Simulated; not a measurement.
AgI (wurtzite, P6_3mc), plane-wave PAW LDA, all energies at zero smearing, with the estimated change up to a 700 eV cutoff added, with one set of potentials and settings (totals compare only within such a set). Cell of 4 atoms (2 Ag, 2 I): -29628.883 eV.

| element | reference phase | E (eV/atom) |
|---|---|---|
| Ag | P6_3/mmc, 4 atoms in the cell | -7458.1984 |
| I | Cmce, 4 atoms in the cell | -7355.9427 |

Formation energy per atom, worked out: (-29628.883 − 2×(-7458.1984) − 2×(-7355.9427))/4 = -0.150 eV/atom (-14 kJ per mol of atoms), at 0 K, without zero-point energy or fitted corrections.

Measured, for comparison: ΔH_f (eV/atom) -0.32 [room temperature; 298 K; as given in Amanda Wang, Ryan Kingsbury, Matthew McDermott et al., Scientific Reports (2021), doi:10.1038/s41598-021-94550-5] against -0.15. The calculation is for a static lattice.

The cell was relaxed with LDA under the symmetry of its start. No spin polarisation was allowed. The references are the lowest solids computed at this level, not always the standard phases. Scalar-relativistic: spin–orbit coupling is off unless named, which matters more the heavier the elements.

Potentials: the earlier of the program's two PAW sets. The files were generated under PBE; for other functionals the program regenerates the frozen cores, and for LDA and PBEsol the local potential too.
